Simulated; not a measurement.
With DFT-HSE06 with PAW potentials, Mg2Si in the fluorite or antifluorite type structure (Fm-3m) relaxes to a = 6.337 Å. Si has 8 nearest neighbours from 2.74 Å (cubic); Mg has 4 nearest neighbours from 2.74 Å (tetrahedral).

It is gapped at this level: 0.56 eV (indirect). The valence maximum lies at Γ and the conduction minimum at X (3 equivalent valleys).

An equation-of-state fit gives a bulk modulus of 58.1 GPa. Bader charges are Si -3.07, Mg +1.53 e.

Measured, for comparison: gap (eV) 0.77 [indirect, Γ–X; temperature not stated; as given in Byungki Ryu, Sungjin Park, Eun-Ae Choi et al., Journal of the Korean Physical Society (2019), arXiv:1905.06140] against 0.56; B₀ (GPa) 55.0 [temperature not stated; sources disagree; as given in M. Råsander, M. A. Moram, The Journal of Chemical Physics (2015), arXiv:1505.02379] against 58.1. The calculation is for a static lattice.

The HSE06 relaxation kept the symmetry of its start. The hybrid was solved on a coarse mesh, the path and, where they were found, the r²SCAN edge points; its band edges are the extreme levels among these.

Potentials: the later of the program's two PAW sets.
